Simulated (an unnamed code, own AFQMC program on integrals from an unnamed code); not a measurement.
# AlBH (doublet): quantum Monte Carlo beside coupled cluster, cc-pVQZ, part 2 of 2

unnamed code, Gaussian basis, and an in-house AFQMC program on its integrals; all values are calculated; cc-pVQZ, frozen cores.

### 12 Phaseless AFQMC, single-determinant trial on UHF

It reads the integrals that the CCSD(T) run on this determinant wrote.

Command:

```
> afqmc ham --method phaseless --trial hf --walkers 200 --populations 10 --least-time 40 --time-step 0.005 --steps-per-block 20 --equilibration-blocks 112 --max-blocks 4000 --target-error 0.0008 --factor-cut 1e-05 --start spin_pure --seed 3041 --taylor-order 6
```

The program printed:

```text
orbitals 138  electrons 4 3  factors 867 of 867
reference energy -267.04066583 Eh
CCSD correlation -0.14235408 Eh in 23 cycles, weight of the determinant in the CISD state 0.8004
energy of the start -267.045931 Eh
 block  time / (1/Eh)  mean weight  energy / Eh
     1     0.100  0.9999  -267.072590
     2     0.200  1.0004  -267.092284
     3     0.300  1.0001  -267.106534
     4     0.400  1.0001  -267.115461
     5     0.500  1.0005  -267.126469
     6     0.600  1.0009  -267.129858
     7     0.700  1.0019  -267.135923
     8     0.800  0.9999  -267.146334
     9     0.900  1.0013  -267.150797
    10     1.000  0.9997  -267.158073
    17     1.700  0.9996  -267.184211
    33     3.300  0.9992  -267.192080
    49     4.900  1.0003  -267.194382
    65     6.500  1.0006  -267.186311
    81     8.100  1.0006  -267.195914
    97     9.700  1.0008  -267.186763
   113    11.300  1.0016  -267.192447
   129    12.900  0.9997  -267.197386
   145    14.500  1.0006  -267.195601
   161    16.100  1.0005  -267.198497
   177    17.700  1.0007  -267.181936
   193    19.300  0.9998  -267.206312
   209    20.900  0.9995  -267.194879
   225    22.500  0.9997  -267.187972
   241    24.100  1.0002  -267.189371
   257    25.700  1.0003  -267.192538
   273    27.300  1.0013  -267.199375
   289    28.900  1.0012  -267.192001
   305    30.500  0.9997  -267.193173
   321    32.100  1.0002  -267.180651
   337    33.700  1.0005  -267.182574
   353    35.300  0.9994  -267.197222
   369    36.900  1.0017  -267.184786
   385    38.500  1.0006  -267.181178
   401    40.100  1.0002  -267.194281
   417    41.700  1.0009  -267.195810
   433    43.300  0.9988  -267.193216
   449    44.900  1.0012  -267.175945
   465    46.500  1.0009  -267.184925
   481    48.100  1.0010  -267.190527
   497    49.700  1.0021  -267.185200
   513    51.300  1.0000  -267.188516
   529    52.900  0.9994  -267.198561
   545    54.500  1.0000  -267.184400
   561    56.100  1.0003  -267.203185
   577    57.700  0.9999  -267.195472
   593    59.300  1.0023  -267.192282
   609    60.900  1.0014  -267.188524
   625    62.500  0.9999  -267.194936
   641    64.100  0.9994  -267.172644
   657    65.700  1.0007  -267.179070
error from the spread of 10 populations
energy -267.190544 +/- 0.000778 Eh
```

Hardware: 1 × NVIDIA H100 80GB HBM3 with 2 threads of AMD EPYC 7R13 (Zen 3), shared host.

Energy -7270.6251 ± 0.0212 eV. Caveats: constraint bias not in the error.

### 13 Free-projection AFQMC, CISD trial on UHF

It reads the integrals that the CCSD(T) run on this determinant wrote.

Command:

```
> afqmc ham --method free --trial cisd --walkers 200 --time-step 0.03 --max-blocks 4000 --target-error 0.00032 --factor-cut 1e-05 --seed 1871 --times 0,0.3,0.6,1.2,1.8,2.4,3.6,4.8,6 --taylor-order 8
```

The program printed:

```text
orbitals 138  electrons 4 3  factors 867 of 867
reference energy -267.04066583 Eh
CCSD correlation -0.14235408 Eh in 23 cycles, weight of the determinant in the CISD state 0.8004
repeat  energy at the last time / Eh  error
    10  -267.192369  0.001683
    20  -267.192574  0.001205
    30  -267.192011  0.001039
    40  -267.192776  0.000893
    50  -267.192913  0.000753
    60  -267.192477  0.000733
    70  -267.192850  0.000689
    80  -267.192699  0.000625
    90  -267.192625  0.000564
   100  -267.192808  0.000533
   110  -267.193094  0.000533
   120  -267.192934  0.000500
   130  -267.192921  0.000469
   140  -267.192959  0.000448
   150  -267.192772  0.000427
   160  -267.192896  0.000416
   170  -267.192877  0.000403
   180  -267.192958  0.000392
   190  -267.192907  0.000379
time / (1/Eh)  energy / Eh  error  mean overlap
  0.00  -267.183055  0.000033  1.2492
  0.30  -267.187218  0.000056  1.2481
  0.60  -267.189159  0.000062  1.2482
  1.20  -267.191235  0.000086  1.2432
  1.80  -267.192232  0.000118  1.2353
  2.40  -267.192584  0.000123  1.2336
  3.60  -267.193204  0.000185  1.2329
  4.80  -267.193323  0.000288  1.2418
  6.00  -267.192847  0.000368  1.2661
energy -267.192847 +/- 0.000368 Eh
```

Energy -7270.6878 ± 0.0100 eV. Caveats: remainder of the start not in the error; start is not spin pure.

### 14 CCSD(T) on ROHF

Contents of in.yaml:

```yaml
crystal:
  periodic: [false, false, false]
  atoms:
    - {symbol: B, position_ang: [0.000000, -0.138799, 1.515922]}
    - {symbol: Al, position_ang: [0.000000, 0.096806, -0.547327]}
    - {symbol: H, position_ang: [0.000000, -1.102664, -1.608146]}
basis:
  gaussian: {orbitals: cc-pVQZ}
magnetization: {spin_polarized: false, initial_magnetization: 1}
correlation: {method: ccsd_t, electrons: outside_noble_gas, hamiltonian_folder: ham}
```

Command:

```
> dft run in.yaml --threads 1 --pin off --events-out ev --progress --plain --max-ram 16896MiB --backend cuda --devices 0, --max-vram 18GiB
```

The program printed, shortened:

```text
Functional definition: HF
  name "HF"
  cite "Fock, Z. Phys. 61, 126 (1930) doi:10.1007/BF01340294"
  parent pbe
[...]
867 factors; integrals over basis functions are off by at most 8.2e-4 eV
[...]
mean field -7265.49105622 eV, -267.0018715893 hartree, gradient 1.6e-6 eV, S^2 0.750000; 18 other end points of the search recorded, 0 dependent functions left out
[...]
determinant -7265.49105622 eV, -267.0018715893 hartree, with singles and doubles -7270.55443377 eV, -267.1879472823 hartree
determinant -7265.38964432 eV, -266.9981447706 hartree, with singles and doubles -7270.36240397 eV, -267.1808903171 hartree
determinant -7265.33981264 eV, -266.9963134904 hartree, with singles and doubles -7270.50045349 eV, -267.1859635436 hartree
determinant -7265.31368088 eV, -266.9953531657 hartree, with singles and doubles -7270.59212297 eV, -267.1893323349 hartree
[...]
determinant -7265.38964432 eV, -266.9981447706 hartree, with singles and doubles -7270.33313189 eV, -267.1798145883 hartree
determinant -7265.33981264 eV, -266.9963134904 hartree, with singles and doubles -7270.34592812 eV, -267.1802848410 hartree
determinant -7265.31368088 eV, -266.9953531657 hartree, with singles and doubles -7270.38523459 eV, -267.1817293271 hartree
unrestricted determinant -7266.54670121 eV, -267.0406658271 hartree, S^2 1.6751
6 core orbitals not correlated: weight in the atoms' cores, before any rotation towards them, 1.000 or more for the frozen orbitals, at most 0.000 for the correlated occupied ones
reference -7265.31368088 eV, -266.9953531657 hartree; 4, 3 occupied and 134, 135 virtual orbitals, 867 factors
second order -4.13092521 eV of doubles, -0.05023019 eV of singles
cycle   1  -5.07155222 eV  change    1.5e-6 eV  update   5.9e-6
perturbative correction -0.32336682 eV, -0.0118835113 hartree
Total energy: -7270.70859991 eV, -267.1936127835 hartree
```

It took 12 s on 1 × NVIDIA H100 80GB HBM3 with 1 thread of AMD EPYC 7R13 (Zen 3), shared host; peak host memory 2 GiB.

From the report: correlation -5.3949 eV; T1 0.057; largest double amplitude 0.19.

This run also writes the integrals to the folder ham.

### 15 Phaseless AFQMC, CISD trial on ROHF

It reads the integrals that the CCSD(T) run on this determinant wrote.

Command:

```
> afqmc ham --method phaseless --trial cisd --walkers 200 --populations 10 --least-time 60 --time-step 0.005 --steps-per-block 50 --equilibration-blocks 28 --max-blocks 4000 --target-error 0.00016 --factor-cut 1e-05 --start spin_pure --seed 5012 --release-times 0.24,0.51,0.99,1.62,2.4 --release-step 0.03 --release-every 3 --taylor-order 6
```

The program printed:

```text
orbitals 138  electrons 4 3  factors 867 of 867
reference energy -266.99535317 Eh
CCSD correlation -0.18637617 Eh in 23 cycles, weight of the determinant in the CISD state 0.7978
energy of the start -267.181730 Eh
 block  time / (1/Eh)  mean weight  energy / Eh
     1     0.250  1.0005  -267.180160
     2     0.500  1.0000  -267.181132
     3     0.750  1.0001  -267.182681
     4     1.000  1.0005  -267.185155
     5     1.250  1.0007  -267.186254
     6     1.500  1.0007  -267.186745
     7     1.750  1.0009  -267.186443
     8     2.000  0.9991  -267.187837
     9     2.250  0.9993  -267.190859
    10     2.500  0.9998  -267.189315
    18     4.500  0.9988  -267.192673
    35     8.750  0.9996  -267.195006
    52    13.000  0.9995  -267.190702
    69    17.250  1.0006  -267.188690
    86    21.500  1.0010  -267.204583
   103    25.750  0.9998  -267.193412
   120    30.000  0.9997  -267.196495
   137    34.250  1.0010  -267.193956
   154    38.500  1.0012  -267.193937
   171    42.750  1.0004  -267.191039
   188    47.000  1.0010  -267.190437
   205    51.250  1.0016  -267.193847
   222    55.500  0.9997  -267.191133
   239    59.750  1.0004  -267.193752
   256    64.000  1.0008  -267.192841
   273    68.250  0.9998  -267.185522
   290    72.500  1.0016  -267.192614
   307    76.750  0.9997  -267.192699
   324    81.000  0.9996  -267.192422
   341    85.250  1.0005  -267.190173
   358    89.500  1.0000  -267.189765
   375    93.750  1.0023  -267.188749
   392    98.000  1.0012  -267.191977
   409   102.250  1.0012  -267.187378
   426   106.500  0.9994  -267.191873
   443   110.750  0.9984  -267.197760
   460   115.000  0.9992  -267.193917
   477   119.250  0.9997  -267.188314
   494   123.500  1.0011  -267.189863
   511   127.750  0.9999  -267.195675
   528   132.000  0.9992  -267.191937
   545   136.250  1.0010  -267.194889
   562   140.500  1.0015  -267.191175
   579   144.750  1.0002  -267.193195
   596   149.000  1.0000  -267.192440
   613   153.250  0.9991  -267.188939
   630   157.500  0.9963  -267.195555
   647   161.750  0.9989  -267.194343
   664   166.000  1.0001  -267.195299
   681   170.250  0.9992  -267.193559
   698   174.500  1.0001  -267.195432
error from the spread of 10 populations
released: time / (1/Eh)  energy / Eh  error  mean overlap
  0.24  -267.193186  0.000288  0.9944
  0.51  -267.193628  0.000304  0.9927
  0.99  -267.194151  0.000287  0.9942
  1.62  -267.194514  0.000189  0.9938
  2.40  -267.195402  0.000469  0.9808
energy -267.192348 +/- 0.000368 Eh
```

Energy -7270.6742 ± 0.0100 eV. Caveats: constraint bias not in the error; error above the target.

### 16 Phaseless AFQMC, single-determinant trial on ROHF

It reads the integrals that the CCSD(T) run on this determinant wrote.

Command:

```
> afqmc ham --method phaseless --trial hf --walkers 200 --populations 10 --least-time 40 --time-step 0.005 --steps-per-block 20 --equilibration-blocks 112 --max-blocks 4000 --target-error 0.0008 --factor-cut 1e-05 --start spin_pure --seed 3041 --taylor-order 6
```

The program printed:

```text
orbitals 138  electrons 4 3  factors 867 of 867
reference energy -266.99535317 Eh
CCSD correlation -0.18637617 Eh in 23 cycles, weight of the determinant in the CISD state 0.7978
energy of the start -266.995353 Eh
 block  time / (1/Eh)  mean weight  energy / Eh
     1     0.100  1.0001  -267.025613
     2     0.200  1.0005  -267.047866
     3     0.300  1.0002  -267.064736
     4     0.400  1.0000  -267.075418
     5     0.500  1.0005  -267.089514
     6     0.600  1.0009  -267.094339
     7     0.700  1.0019  -267.100577
     8     0.800  0.9999  -267.113231
     9     0.900  1.0015  -267.117865
    10     1.000  0.9998  -267.127126
    40     4.000  0.9986  -267.187864
    79     7.900  0.9998  -267.186421
   118    11.800  1.0000  -267.174200
   157    15.700  0.9996  -267.168679
   196    19.600  0.9998  -267.168586
   235    23.500  0.9988  -267.182350
   274    27.400  0.9998  -267.174664
   313    31.300  1.0001  -267.179658
   352    35.200  0.9991  -267.176146
   391    39.100  1.0002  -267.182604
   430    43.000  1.0002  -267.176635
   469    46.900  1.0018  -267.169503
   508    50.800  0.9997  -267.187468
   547    54.700  1.0014  -267.185127
   586    58.600  0.9988  -267.180767
   625    62.500  0.9992  -267.178064
   664    66.400  1.0003  -267.172380
   703    70.300  1.0011  -267.175084
   742    74.200  1.0016  -267.190900
   781    78.100  0.9999  -267.185455
   820    82.000  1.0007  -267.211390
   859    85.900  0.9993  -267.180769
   898    89.800  1.0017  -267.184905
   937    93.700  0.9998  -267.172506
   976    97.600  1.0011  -267.192940
  1015   101.500  0.9998  -267.176480
  1054   105.400  1.0018  -267.174770
  1093   109.300  0.9999  -267.181399
  1132   113.200  0.9995  -267.187632
  1171   117.100  1.0000  -267.187733
  1210   121.000  1.0005  -267.170014
  1249   124.900  0.9997  -267.167899
  1288   128.800  0.9996  -267.180550
  1327   132.700  0.9996  -267.182922
  1366   136.600  1.0008  -267.177793
  1405   140.500  0.9992  -267.166078
  1444   144.400  0.9993  -267.198730
  1483   148.300  1.0005  -267.192367
  1522   152.200  1.0003  -267.181009
  1561   156.100  0.9999  -267.171245
error from the spread of 10 populations
energy -267.180209 +/- 0.000795 Eh
```

Energy -7270.3439 ± 0.0216 eV. Caveats: constraint bias not in the error.

### 17 Free-projection AFQMC, CISD trial on ROHF

It reads the integrals that the CCSD(T) run on this determinant wrote.

Command:

```
> afqmc ham --method free --trial cisd --walkers 200 --time-step 0.03 --max-blocks 4000 --target-error 0.00032 --factor-cut 1e-05 --seed 1871 --times 0,0.3,0.6,1.2,1.8,2.4,3.6,4.8,6 --taylor-order 8
```

The program printed:

```text
orbitals 138  electrons 4 3  factors 867 of 867
reference energy -266.99535317 Eh
CCSD correlation -0.18637617 Eh in 23 cycles, weight of the determinant in the CISD state 0.7978
repeat  energy at the last time / Eh  error
    10  -267.191940  0.001679
    20  -267.190916  0.001849
    30  -267.192548  0.001701
    40  -267.194395  0.001568
    50  -267.194451  0.001283
    60  -267.194429  0.001114
    70  -267.194303  0.001029
    80  -267.194241  0.000931
    90  -267.194213  0.000853
   100  -267.194372  0.000815
   110  -267.194735  0.000791
   120  -267.194773  0.000742
   130  -267.194424  0.000683
   140  -267.194424  0.000656
   150  -267.194326  0.000623
   160  -267.194250  0.000604
   170  -267.194118  0.000580
   180  -267.194177  0.000556
   190  -267.194291  0.000549
   200  -267.194342  0.000531
time / (1/Eh)  energy / Eh  error  mean overlap
  0.00  -267.181764  0.000045  1.2531
  0.30  -267.187368  0.000066  1.2517
  0.60  -267.190044  0.000086  1.2512
  1.20  -267.192768  0.000106  1.2477
  1.80  -267.194028  0.000124  1.2434
  2.40  -267.194749  0.000163  1.2415
  3.60  -267.195452  0.000231  1.2456
  4.80  -267.195659  0.000368  1.2664
  6.00  -267.194441  0.000530  1.3292
energy -267.194441 +/- 0.000530 Eh
```

Hardware: 1 × NVIDIA H100 80GB HBM3 with 2 threads of AMD EPYC 7R13 (Zen 3), shared host.

Energy -7270.7311 ± 0.0144 eV. Caveats: remainder of the start not in the error; error above the target.

### 18 AFQMC on the ladder

On the UHF determinant, counted from CCSD(T) (a yardstick, not exact):

```tsv
level	energy (eV)	from CCSD(T) (kcal/mol)	statistical error (kcal/mol)
HF	-7266.5467	+94.17	
MP2	-7269.5027	+26.00	
CCSD	-7270.4204	+4.84	
CCSD(T)	-7270.6301	0.00	
Phaseless AFQMC, CISD trial, step 0.005, 200 walkers	-7270.7270	-2.23	0.25
Phaseless AFQMC, single-determinant trial, step 0.005, 200 walkers	-7270.6251	+0.12	0.49
Free-projection AFQMC, CISD trial, step 0.03, 200 walkers	-7270.6878	-1.33	0.23
```

On the ROHF determinant, counted from CCSD(T) (a yardstick, not exact):

```tsv
level	energy (eV)	from CCSD(T) (kcal/mol)	statistical error (kcal/mol)
HF	-7265.3137	+124.41	
MP2	-7269.4948	+27.99	
CCSD	-7270.3852	+7.46	
CCSD(T)	-7270.7086	0.00	
Phaseless AFQMC, CISD trial, step 0.005, 200 walkers	-7270.6742	+0.79	0.23
Phaseless AFQMC, single-determinant trial, step 0.005, 200 walkers	-7270.3439	+8.41	0.50
Free-projection AFQMC, CISD trial, step 0.03, 200 walkers	-7270.7311	-0.52	0.33
```

The functionals' totals stand on their own zeros and serve differences with other points: PBE -7279.497 eV; r2SCAN -7283.245 eV; PBE0 -7280.184 eV; B3LYP -7285.091 eV; wB97M-V -7283.261 eV; B2PLYP -7280.339 eV.

### 19 Outcome

This closing draws on all 2 parts.

```
                                                      quantity                  value
               Phaseless AFQMC, CISD trial on UHF from CCSD(T)  -2.23 ± 0.25 kcal/mol
 Phaseless AFQMC, single-determinant trial on UHF from CCSD(T)  +0.12 ± 0.49 kcal/mol
         Free-projection AFQMC, CISD trial on UHF from CCSD(T)  -1.33 ± 0.23 kcal/mol
              Phaseless AFQMC, CISD trial on ROHF from CCSD(T)  +0.79 ± 0.23 kcal/mol
Phaseless AFQMC, single-determinant trial on ROHF from CCSD(T)  +8.41 ± 0.50 kcal/mol
        Free-projection AFQMC, CISD trial on ROHF from CCSD(T)  -0.52 ± 0.33 kcal/mol
```

In words: On UHF the phaseless walk with the CISD trial lies -2.23 kcal/mol from CCSD(T), 9 times its error bar. A single-determinant trial moves the result by +2.35 kcal/mol. Free projection has no constraint; at the last time it gives -1.33 ± 0.23 kcal/mol, and from a start that isn't spin pure other spins can mix in. On ROHF the phaseless walk with the CISD trial lies +0.79 kcal/mol from CCSD(T), 3 times its error bar. A single-determinant trial moves the result by +7.62 kcal/mol. Free projection has no constraint; at the last time it gives -0.52 ± 0.33 kcal/mol. Error bars are statistical and leave out the constraint, the time step and what remains of the start.
